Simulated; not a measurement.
In DFT-PBEsol with PAW potentials, InAs in the zinc blende structure (F-43m) relaxes to a = 6.087 Å. In has 4 nearest neighbours from 2.64 Å (tetrahedral); As has 4 nearest neighbours from 2.64 Å (tetrahedral). Against the elements it lies at -0.20 eV/atom, with no fitted shifts.

Electronic character: no gap, with almost no states at the Fermi level (zero-gap or semimetallic). The screened hybrid HSE06 puts the gap at 0.42 eV (a hybrid on a coarse mesh can open a false gap in a semimetal). Gap from PBEsol with spin–orbit coupling: none (metallic).

An equation-of-state fit gives a bulk modulus of 55.6 GPa. The relaxed-ion elastic constants in GPa are C11 = 78.6, C12 = 44.1, C44 = 35.6. The elastic constants imply a Debye temperature near 238 K. The highest mode at Γ lies at 209 cm⁻¹.

Measured, for comparison: gap (eV) 0.44 [E0, Γ; static lattice; as given in arXiv:2302.06325] against 0.00 (0.00 with spin–orbit coupling); a (Å) 6.047 [static lattice; 0 K; as given in Daniel Mejia-Rodriguez, S. B. Trickey, Physical review. B. (2018), arXiv:1807.09216] against 6.087; B₀ (GPa) 58.6 [static lattice; 0 K; as given in Daniel Mejia-Rodriguez, S. B. Trickey, Physical review. B. (2018), arXiv:1807.09216] against 55.6. The calculation is for a static lattice.

The PBEsol relaxation kept the symmetry of its start; of distortions, only those at the zone centre were tested. As this level gives no gap, shear constants depend on the k-mesh and smearing (Fermi–Dirac, 0.1 eV here). As this level gives no gap, phonon frequencies hold no LO–TO term and depend on the k-mesh and smearing (Fermi–Dirac, 0.1 eV here). The references are the lowest solids computed at this level, not always the standard phases. Scalar-relativistic: spin–orbit coupling is off unless named, which matters more the heavier the elements.

Potentials: the earlier of the program's two PAW sets. The files were generated under PBE; for other functionals the program regenerates the frozen cores, and for LDA and PBEsol the local potential too.
